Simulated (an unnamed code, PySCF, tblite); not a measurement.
Ladder of methods for the lattice parameter a of rock-salt LiH

Reference value: 3.979 Å (measured, static lattice: zero-point anharmonic expansion removed; as tabulated in Mejia-Rodriguez and Trickey (2018), arXiv:1807.09216).

| level (code) | value (Å) | error (%) |
|---|---|---|
| GFN2-xTB (tblite) | 4.265 | +7.19 |
| PBE (unnamed code) | 4.006 | +0.68 |
| PBE-D4 (unnamed code) | 3.959 | -0.50 |
| HSE06 (unnamed code) | 3.987 | +0.20 |
| MP2 (PySCF) | 4.014 ± 0.02 | +0.88 |

Closest of these to the reference: HSE06 (+0.20 %). GFN2-xTB (+7.19 %) misses by most. Within 2 %: PBE, PBE-D4, HSE06, MP2. The least costly first-principles kind among them: DFT without exact exchange (PBE, PBE-D4).

Published values of wave-function and many-body methods: 4.061 ± 0.001 Å (published DMC value, zero-point energy included (PBE phonons), all-electron; Binnie et al. (2010), arXiv:1007.3687).

A ± on a computed value is a rough bar: the spread of its extrapolation, a floor set from checks against published values, or a statistical error. GFN2-xTB: the method was fitted mainly to molecules. GFN2-xTB: the run uses a supercell at the zone centre in place of a k mesh. Cutoffs and k meshes differ between the levels. The unnamed code's density-functional and Hartree–Fock values are scalar-relativistic unless marked +SOC, with PAW data made under PBE.

Differences are worked out from the printed values.

The unnamed code is a quantum-chemistry and plane-wave program.
